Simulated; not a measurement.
In PBE (plane waves, PAW), SbTeI in the monoclinic phase (C2/m; Sb on 4i, Te on 4i, I on 4i) relaxes to a = 14.870 Å, b = 4.303 Å, c = 9.817 Å, β = 130.6°. Te has 3 nearest neighbours from 2.86 Å (trigonal pyramidal); I has 2 nearest neighbours from 3.22 Å (bent). Its formation energy from the elements is -0.24 eV/atom, with no fitted shifts.

The Kohn–Sham gap is 0.89 eV (indirect). The electron mass is 0.17, 0.21, 3.7 mₑ (principal values). The hole mass is 0.80, 0.80, 1.8 mₑ (principal values).

Measured, for comparison: gap (eV) 1.28 [optical gap; temperature not stated; phase assumed; as given in Zhao Ran, Xinjiang Wang, Yuwei Li et al., npj Computational Materials (2018), arXiv:1808.07618] against 0.89 (no spin–orbit coupling). The calculation is for a static lattice.

The first step of the workflow began from a Materials Project structure, measured or hypothetical; the Crystallography Open Database files this formula in space group No. 12, but the cells were not matched. Its standing as an ambient phase is unchecked. Symmetry was held in the PBE relaxation; its stability against distortions is not shown here. A crystal of weakly bound chains computed without a dispersion correction: the cell and the soft elastic constants depend strongly on that. The references are the lowest solids computed at this level, not always the standard phases. Scalar-relativistic: spin–orbit coupling is off unless named, which matters more the heavier the elements.

Potentials: the later of the program's two PAW sets.
